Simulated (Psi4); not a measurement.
# CH3F (fluoromethane): HF-D3M(BJ)/cc-pV(T+d)Z (density fitting), part 2 of 2

Psi4 1.11. The steps go on from the part before.

## 3. The doublet cation

Contents of ch3f.xyz:

```xyz
5
CH3F
C     -0.050700     0.032900     0.007800
F      1.094100    -0.710500    -0.168600
H     -0.918700    -0.626900    -0.058000
H     -0.104800     0.796000    -0.772000
H     -0.019800     0.508500     0.990700
```

Contents of run.py:

```python
import psi4

psi4.set_memory('1600 MB')
psi4.set_num_threads(1)
psi4.set_output_file('psi4.out', False)

with open('ch3f.xyz') as f:
    atoms = ''.join(f.readlines()[2:])
mol = psi4.geometry('1 2\n' + atoms + '')

psi4.set_options({
    'basis': 'cc-pV(T+d)Z',
    'reference': 'uhf',
    'geom_maxiter': 60,
})

e_tot = psi4.optimize('hf-d3mbj2b', molecule=mol)
print(f'hf-d3mbj2b energy: {e_tot:.10f} Eh')
print(mol.to_string(dtype='xyz', units='Angstrom'))
for k, v in sorted(psi4.core.scalar_variables().items()):
    print(f'{k:45s} {v:18.10f}')
```

Launch:

```
python run.py
```

psi4.out:

```text
Psi4 1.11 release

gradient() will perform analytic gradient computation.

   => Loading Basis Set <=

    Name: CC-PV(T+D)Z
    Role: ORBITAL
    Keyword: BASIS

   => HF-D3M(BJ): Empirical Dispersion <=

        s6 =       1.000000
        s8 =       0.713190
        a1 =       0.079541
        a2 =       3.627854

         ---------------------------------------------------------
                                   SCF
                              UHF Reference
                        1 Threads,   1525 MiB Core
         ---------------------------------------------------------

  ==> Geometry <==

    Molecular point group: c1
    Full point group: C1

    Geometry (in Angstrom), charge = 1, multiplicity = 2:

       Center              X                  Y                   Z               Mass
    ------------   -----------------  -----------------  -----------------  -----------------
         C           -0.612876164948     0.397978703491     0.094437582678    12.000000000000
         F            0.531923835052    -0.345421296509    -0.081962417322    18.998403162730
         H           -1.480876164948    -0.261821296509     0.028637582678     1.007825032230
         H           -0.666976164948     1.161078703491    -0.685362417322     1.007825032230
         H           -0.581976164948     0.873578703491     1.077337582678     1.007825032230

  Running in c1 symmetry.

  Rotational constants: A =      5.23213  B =      0.86385  C =      0.86384 [cm^-1]
  Rotational constants: A = 156855.16735  B =  25897.45528  C =  25897.36324 [MHz]
  Nuclear repulsion =   37.451250055602642

  Charge       = 1
  Multiplicity = 2
  Electrons    = 17
  Nalpha       = 9
  Nbeta        = 8

  ==> Algorithm <==

  SCF Algorithm Type is DF.
  DIIS enabled.
  MOM disabled.
  Fractional occupation disabled.
  Guess Type is SAD.
  Energy threshold   = 1.00e-08
  Density threshold  = 1.00e-08
  Integral threshold = 1.00e-12

  ==> Primary Basis <==

  Basis Set: CC-PV(T+D)Z
    Blend: CC-PV(T+D)Z
    Number of shells: 38
    Number of basis functions: 102
    Number of Cartesian functions: 115
    Spherical Harmonics?: true
    Max angular momentum: 3

   => Loading Basis Set <=

    Name: (CC-PV(T+D)Z AUX)
    Role: JKFIT
    Keyword: DF_BASIS_SCF

  ==> Integral Setup <==

  DFHelper Memory: AOs need 0.022 GiB; user supplied 1.118 GiB.
  SCF_SUBTYPE=INCORE selected. In-core MEM_DF algorithm will be used.
  Using in-core AOs.

  ==> MemDFJK: Density-Fitted J/K Matrices <==

    J tasked:                   Yes
    K tasked:                   Yes
    wK tasked:                   No
    Memory [MiB]:              1144
    Algorithm:                 Core
    Schwarz Cutoff:           1E-12
    Mask sparsity (%):       0.0000
    Fitting Condition:        1E-10

   => Auxiliary Basis Set <=

  Basis Set: (CC-PV(T+D)Z AUX)
    Blend: CC-PVTZ-JKFIT
    Number of shells: 80
    Number of basis functions: 248
    Number of Cartesian functions: 297
    Spherical Harmonics?: true
    Max angular momentum: 4

  Minimum eigenvalue in the overlap matrix is 2.0018775555E-03.
  Reciprocal condition number of the overlap matrix is 3.2306135268E-04.
    Using symmetric orthogonalization.

  ==> Pre-Iterations <==

  SCF Guess: Superposition of Atomic Densities via on-the-fly atomic UHF (no occupation information).

   -------------------------
    Irrep   Nso     Nmo
   -------------------------
     A        102     102
   -------------------------
    Total     102     102
   -------------------------

  ==> Iterations <==

                           Total Energy        Delta E     RMS |[F,P]|

   @DF-UHF iter SAD:  -138.49923266195137   -1.38499e+02   0.00000e+00
   @DF-UHF iter   1:  -138.58535515079222   -8.61225e-02   2.73348e-03 DIIS/ADIIS
   @DF-UHF iter   2:  -138.63426300850475   -4.89079e-02   1.00482e-03 DIIS/ADIIS
   @DF-UHF iter   3:  -138.64063170496783   -6.36870e-03   4.34367e-04 DIIS/ADIIS
   @DF-UHF iter   4:  -138.64400333090416   -3.37163e-03   4.21242e-04 DIIS/ADIIS
   @DF-UHF iter   5:  -138.64568844594734   -1.68512e-03   3.44016e-04 DIIS/ADIIS
   @DF-UHF iter   6:  -138.64972069731502   -4.03225e-03   3.49350e-04 DIIS/ADIIS
   @DF-UHF iter   7:  -138.65381123274526   -4.09054e-03   3.28588e-04 DIIS/ADIIS
   @DF-UHF iter   8:  -138.65490422456867   -1.09299e-03   1.11968e-03 DIIS/ADIIS
   @DF-UHF iter   9:  -138.66136356642861   -6.45934e-03   2.34626e-04 DIIS/ADIIS
[... 52 lines of further cycles ...]
   @DF-UHF iter  62:  -138.66285716570658   -1.38218e-07   4.32399e-06 DIIS
   @DF-UHF iter  63:  -138.66285716608249   -3.75906e-10   5.22846e-06 DIIS
   @DF-UHF iter  64:  -138.66285731129085   -1.45208e-07   1.07253e-06 DIIS
   @DF-UHF iter  65:  -138.66285731372815   -2.43730e-09   1.14850e-06 DIIS
   @DF-UHF iter  66:  -138.66285731885284   -5.12469e-09   6.60134e-07 DIIS
   @DF-UHF iter  67:  -138.66285732123566   -2.38282e-09   1.57537e-07 DIIS
   @DF-UHF iter  68:  -138.66285732129685   -6.11919e-11   2.16539e-07 DIIS
   @DF-UHF iter  69:  -138.66285732155808   -2.61224e-10   3.63231e-08 DIIS
   @DF-UHF iter  70:  -138.66285732155819   -1.13687e-13   4.13453e-08 DIIS
   @DF-UHF iter  71:  -138.66285732156811   -9.91918e-12   6.41437e-09 DIIS
  Energy and wave function converged.

  ==> Post-Iterations <==

   @Spin Contamination Metric:   1.188013445E-02
   @S^2 Expected:                7.500000000E-01
   @S^2 Observed:                7.618801345E-01
   @S   Expected:                5.000000000E-01
   @S   Observed:                5.000000000E-01

    Orbital Energies [Eh]
    ---------------------

    Alpha Occupied:

[... 38 lines left out ...]
    Nuclear Repulsion Energy =             37.4512500556026424
[... 250 lines left out ...]
   @DF-UHF iter   4:  -138.66774108877891   -5.09218e-05   3.04506e-05 DIIS
[... 15 lines left out ...]
  Energy and wave function converged.
[... 135 lines left out ...]
	Measures of convergence in internal coordinates in au.
[... 91 lines left out ...]
   @DF-UHF iter  12:  -138.67251976202991   -1.62316e-08   6.40451e-07 DIIS
[... 28 lines left out ...]
    Nuclear Repulsion Energy =             36.4465363421692388
[... 198 lines left out ...]
   @DF-UHF iter   4:  -138.67426420344418   -4.15338e-05   1.78617e-05 DIIS
[... 18 lines left out ...]
   @Spin Contamination Metric:   7.633852108E-03
[... 136 lines left out ...]
	   Step    Total Energy     Delta E     Max Force     RMS Force      Max Disp      RMS Disp
[... 87 lines left out ...]
   @DF-UHF iter  13:  -138.67761143156500   -1.31996e-09   1.82699e-07 DIIS
[... 15 lines left out ...]
  Energy and wave function converged.
[... 135 lines left out ...]
	Measures of convergence in internal coordinates in au.
[... 91 lines left out ...]
   @DF-UHF iter  12:  -138.67941613362075   -1.35267e-09   1.95801e-07 DIIS
[... 15 lines left out ...]
   @DF-UHF iter  28:  -138.67941658335670    3.66168e-07   4.92367e-07 DIIS
[... 18 lines left out ...]
   @Spin Contamination Metric:   5.995138859E-03
[... 136 lines left out ...]
	   Step    Total Energy     Delta E     Max Force     RMS Force      Max Disp      RMS Disp
[... 88 lines left out ...]
   @DF-UHF iter  78:  -138.68101851417151   -3.64627e-08   6.06163e-06 DIIS
[... 28 lines left out ...]
    One-Electron Energy =                -249.4347567387828235
[... 198 lines left out ...]
   @DF-UHF iter   5:  -138.68109068282249   -2.99944e-06   5.85773e-06 DIIS
[... 19 lines left out ...]
   @Spin Contamination Metric:   4.858158788E-03
[... 136 lines left out ...]
	   Step    Total Energy     Delta E     Max Force     RMS Force      Max Disp      RMS Disp
[... 87 lines left out ...]
   @DF-UHF iter  13:  -138.68223417934092   -2.16318e-10   5.99372e-08 DIIS
[... 15 lines left out ...]
   @DF-UHF iter  29:  -138.68223440481501   -4.61077e-08   1.67096e-06 DIIS
[... 15 lines left out ...]
  Energy and wave function converged.
[... 135 lines left out ...]
	Measures of convergence in internal coordinates in au.
[... 91 lines left out ...]
   @DF-UHF iter  12:  -138.68249002373668   -7.03920e-09   3.08379e-07 DIIS
[... 15 lines left out ...]
   @DF-UHF iter  28:  -138.68249243180591   -3.85012e-07   9.15050e-06 DIIS
[... 15 lines left out ...]
   @DF-UHF iter  44:  -138.68249410959942   -4.26894e-11   4.70353e-08 DIIS
[... 51 lines left out ...]
 Dipole Z            :         -0.3228522            0.5398884            0.2170363
[... 176 lines left out ...]
   @DF-UHF iter  74:  -138.68228940303973   -2.32475e-07   1.84629e-06 DIIS
[... 19 lines left out ...]
    Final Occupation by Irrep:
[... 207 lines left out ...]
   @DF-UHF iter   2:  -138.68262593819983   -3.83062e-05   2.69390e-05 DIIS
[... 15 lines left out ...]
   @DF-UHF iter  18:  -138.68266378042691   -2.01143e-07   2.56424e-07 DIIS
[... 15 lines left out ...]
   @DF-UHF iter  34:  -138.68266682611440    4.05434e-07   2.27785e-05 DIIS
[... 15 lines left out ...]
   @DF-UHF iter  50:  -138.68267272645201   -4.76064e-08   1.99158e-07 DIIS
[... 25 lines left out ...]
  @DF-UHF Final Energy:  -138.68267273326001
[... 201 lines left out ...]
   @DF-UHF iter   3:  -138.68269719871284   -2.80524e-07   2.50546e-06 DIIS
[... 15 lines left out ...]
   @DF-UHF iter  19:  -138.68269734383932   -6.60776e-09   2.89893e-08 DIIS
[... 15 lines left out ...]
   @DF-UHF iter  35:  -138.68269745498924   -1.42529e-09   3.60952e-07 DIIS
[... 51 lines left out ...]
 Dipole X            :          2.0144272           -3.3767062           -1.3622789
[... 175 lines left out ...]
   @DF-UHF iter   8:  -138.68270255536947   -4.65620e-08   1.92408e-07 DIIS
[... 15 lines left out ...]
   @DF-UHF iter  24:  -138.68270260822251    2.21357e-09   2.86295e-07 DIIS
[... 15 lines left out ...]
   @DF-UHF iter  40:  -138.68270268187490   -2.10321e-12   1.81159e-09 DIIS
[... 134 lines left out ...]
	                                 ==> Convergence Check <==
[... 92 lines left out ...]
   @DF-UHF iter  11:  -138.68270329113187   -1.78773e-11   1.83938e-08 DIIS
[... 15 lines left out ...]
   @DF-UHF iter  27:  -138.68270333520118   -3.13855e-09   4.97815e-07 DIIS
[... 18 lines left out ...]
   @S   Observed:                5.000000000E-01
[... 18 lines left out ...]
    Beta Occupied:

       1A    -26.658457     2A    -11.653331     3A     -1.772641
       4A     -1.270684     5A     -0.981106     6A     -0.958386
       7A     -0.935318     8A     -0.922253

    Beta Virtual:

       9A     -0.214417    10A     -0.213193    11A     -0.073882
      12A     -0.007310    13A     -0.006855    14A      0.117750
      15A      0.119636    16A      0.182609    17A      0.312408
[... 27 lines of this table left out ...]
      99A      8.664245   100A      8.776591   101A     10.590845
     102A     13.220365

    Final Occupation by Irrep:
              A
    DOCC [     8 ]
    SOCC [     1 ]
    NA   [     9 ]
    NB   [     8 ]

  @DF-UHF Final Energy:  -138.68270334691911

   => Energetics <=

    Nuclear Repulsion Energy =             30.5384554396509458
    One-Electron Energy =                -246.6030834358002721
    Two-Electron Energy =                  77.4035431236127067
    Total Energy =                       -138.6827033469191122

  UHF NO Occupations:
  HONO-2 :    7  A 1.9992155
  HONO-1 :    8  A 1.9984800
  HONO-0 :    9  A 1.0000000
  LUNO+0 :   10  A 0.0015200
  LUNO+1 :   11  A 0.0007845
  LUNO+2 :   12  A 0.0002414
  LUNO+3 :   13  A 0.0000272

Computation Completed

Properties will be evaluated at   0.000000,   0.000000,   0.000000 [a0]

Properties computed using the SCF density matrix

 Multipole Moments:

 ------------------------------------------------------------------------------------
     Multipole            Electronic (a.u.)      Nuclear  (a.u.)        Total (a.u.)
 ------------------------------------------------------------------------------------

 L = 1.  Multiply by 2.5417464519 to convert [e a0] to [Debye]
 Dipole X            :          2.0143954           -3.3806493           -1.3662539
 Dipole Y            :         -1.3059089            2.1920007            0.8860918
 Dipole Z            :         -0.3143112            0.5261254            0.2118142
 Magnitude           :                                                    1.6421552

 ------------------------------------------------------------------------------------

	total time  =          1 seconds =       0.02 minutes

         ------------------------------------------------------------
                                   SCF GRAD
         ------------------------------------------------------------

  ==> Geometry <==

    Molecular point group: c1
    Full point group: C1

    Geometry (in Angstrom), charge = 1, multiplicity = 2:

       Center              X                  Y                   Z               Mass
    ------------   -----------------  -----------------  -----------------  -----------------
         C           -0.905792258492     0.588634439407     0.138352162972    12.000000000000
         F            0.724738489093    -0.470710523739    -0.111221994921    18.998403162730
         H           -1.548619485504    -0.265866919283     0.035611160619     1.007825032230
         H           -0.714183701193     1.220719155448    -0.707729983426     1.007825032230
         H           -0.614052228399     0.909692669909     1.121417391440     1.007825032230

  Nuclear repulsion =   30.538455439650946

   => Auxiliary Basis Set <=

  Basis Set: (CC-PV(T+D)Z AUX)
    Blend: CC-PVTZ-JKFIT
    Number of shells: 80
    Number of basis functions: 248
    Number of Cartesian functions: 297
    Spherical Harmonics?: true
    Max angular momentum: 4

  -Total Gradient:
     Atom            X                  Y                   Z
    ------   -----------------  -----------------  -----------------
       1        0.000000740565     0.000023314868    -0.000009334238
       2       -0.000012375944    -0.000016384053    -0.000016183183
       3        0.000031159037    -0.000013661570     0.000020601671
       4        0.000011205140     0.000003282815     0.000016034463
       5       -0.000030728796     0.000003447940    -0.000011118713

	total time  =          0 seconds =       0.00 minutes

    			-----------------------------------------

    			 OPTKING 3.0: for geometry optimizations

    			        with contributions from

    			-----------------------------------------

	                            ===> Fragment 1 <==

	 Z (Atomic Numbers)          Masses                          Geom
	       6.000000            12.000000         -1.71169930  1.11235788  0.26144770
	       9.000000            18.998403          1.36955726 -0.88951397 -0.21017911
	       1.000000             1.007825         -2.92646670 -0.50241566  0.06729534
	       1.000000             1.007825         -1.34961160  2.30682488 -1.33741584
	       1.000000             1.007825         -1.16039054  1.71907000  2.11917174

	 - Coordinate -           - BOHR/RAD -       - ANG/DEG -
	 R(1,2)           =         3.704600           1.960390
	 R(1,3)           =         2.029987           1.074223
	 R(1,4)           =         2.028355           1.073359
[... 18 lines of this table left out ...]
	 O(5,1,3,4)       =        -0.177580         -10.174576

	        --- Internal Coordinate Step in ANG or DEG, aJ/ANG or AJ/DEG ---
	-------------------------------------------------------------------------------
	           Coordinate      Previous         Force          Change          New
	           ----------      --------        ------          ------        ------
	               R(1,2)       1.96039       -0.00001        0.00002       1.96041
	               R(1,3)       1.07422        0.00008        0.00000       1.07423
	               R(1,4)       1.07336        0.00007        0.00001       1.07337
[... 18 lines of this table left out ...]
	           O(5,1,3,4)     -10.17458        0.00000       -0.00338     -10.17795
	-------------------------------------------------------------------------------

	                                 ==> Convergence Check <==

	Measures of convergence in internal coordinates in au.

	Criteria marked as inactive (o), active & met (*), and active & unmet ( ).

	----------------------------------------------------------------------------------------------
	   Step    Total Energy     Delta E     Max Force     RMS Force      Max Disp      RMS Disp
	----------------------------------------------------------------------------------------------
	  Convergence Criteria     1.00e-06 *    3.00e-04 *             o    1.20e-03 *             o
	----------------------------------------------------------------------------------------------
	    15    -138.68270335   -6.65e-07 *    3.14e-05 *    1.43e-05 o    1.01e-03 *    4.24e-04 o  ~
	----------------------------------------------------------------------------------------------

Next Geometry in Ang
	Fragment 1 (Ang)

	    C  -0.9058670757   0.5885033390   0.1383014056
	    F   0.7250820526  -0.4703371751  -0.1108545496
	    H  -1.5492697548  -0.2655631020   0.0354986588
	    H  -0.7143284648   1.2205691083  -0.7078202612
	    H  -0.6135259417   0.9092966515   1.1213034831

    Final optimized geometry and variables:
    Molecular point group: c1
    Full point group: C1

    Geometry (in Angstrom), charge = 1, multiplicity = 2:

    C           -0.905792258492     0.588634439407     0.138352162972
    F            0.724738489093    -0.470710523739    -0.111221994921
    H           -1.548619485504    -0.265866919283     0.035611160619
    H           -0.714183701193     1.220719155448    -0.707729983426
    H           -0.614052228399     0.909692669909     1.121417391440

[set-up sections that repeat, and orbital energies of the middle runs, are left out above]
```

Standard output:

```text
Optimizer: Optimization complete!
hf-d3mbj2b energy: -138.6827033469 Eh
5
1 2 CFH3
C                    -0.905792258492     0.588634439407     0.138352162972
F                     0.724738489093    -0.470710523739    -0.111221994921
H                    -1.548619485504    -0.265866919283     0.035611160619
H                    -0.714183701193     1.220719155448    -0.707729983426
H                    -0.614052228399     0.909692669909     1.121417391440

CURRENT ENERGY                                   -138.6827033469
CURRENT REFERENCE ENERGY                         -138.6827033469
DD SOLVATION ENERGY                                 0.0000000000
DISPERSION CORRECTION ENERGY                       -0.0216184744
HF KINETIC ENERGY                                 138.6315894818
HF POTENTIAL ENERGY                              -277.3142928287
HF TOTAL ENERGY                                  -138.6610848725
HF VIRIAL RATIO                                     2.0003687029
HF-D3M(BJ) DISPERSION CORRECTION ENERGY            -0.0216184744
NUCLEAR REPULSION ENERGY                           30.5384554397
ONE-ELECTRON ENERGY                              -246.6030834358
OPTIMIZATION ITERATIONS                            15.0000000000
PCM POLARIZATION ENERGY                             0.0000000000
PE ENERGY                                           0.0000000000
SCF ITERATION ENERGY                             -138.6827033469
SCF ITERATIONS                                     37.0000000000
SCF TOTAL ENERGY                                 -138.6827033469
TWO-ELECTRON ENERGY                                77.4035431236
```

Run time: 35 s. Hardware: 1 thread of Intel Xeon Platinum 8259CL at 2.50GHz (Skylake/Cascade Lake), shared host; peak memory 0.26 GiB.

Step by step:

```csv
step,energy from the first frame kept (eV),largest force (eV/Å)
0,0.0000,3.7694
1,-0.1346,2.5688
2,-0.2629,1.3828
3,-0.3107,1.1760
4,-0.4015,0.6511
5,-0.4506,0.4285
6,-0.4942,0.5408
7,-0.4994,1.0453
8,-0.5273,0.4788
9,-0.5343,0.2292
10,-0.5288,0.6177
11,-0.5392,0.1197
12,-0.5399,0.0672
13,-0.5400,0.0144
14,-0.5400,0.0020
```

After the run. Bond lengths: C1–H3 1.074 Å, C1–H4 1.073 Å, C1–H5 1.075 Å. Angles: H3–C1–H4 120.0°, H3–C1–H5 119.2°, H4–C1–H5 119.8°. A long bond or contact: C1–F2 1.960 Å.

## 4. Outcome

What follows sums up all 2 parts.

At HF-D3M(BJ)/cc-pV(T+d)Z (density fitting):

| quantity | value |
| --- | --- |
| first shape: total energy at the end | -139.11683 Eh |
| first shape: dipole moment | 1.92 D |
| first shape: HOMO energy | -14.33 eV |
| first shape: LUMO energy | 3.95 eV |
| first shape: HOMO–LUMO gap | 18.27 eV |
| first shape: dispersion energy | -57.47 kJ/mol |
| doublet cation: total energy at the end | -138.68270 Eh |
| doublet cation: HOMO energy (highest over α and β) | -25.10 eV |
| doublet cation: LUMO energy (lowest over α and β) | -5.92 eV |
| doublet cation: dispersion energy | -56.76 kJ/mol |
| doublet cation: ⟨S²⟩ | 0.755 |
| adiabatic ionisation energy (to the doublet cation, no zero-point term) | 11.813 eV |

What this shows: The adiabatic ionisation energy (to the doublet cation, no zero-point term) is 11.81 eV (272 kcal/mol). The second species lost a bond as it relaxed, so this leads to another structure. The optimisation (first shape) took 5 steps and changed the energy by -0.106 eV. At HF-D3M(BJ)/cc-pV(T+d)Z: The measured dipole moment is 1.85 D (NIST CCCBDB); the computed value is 0.07 D (4 %) too high. The optimisation (doublet cation) took 15 steps and changed the energy by -0.540 eV.
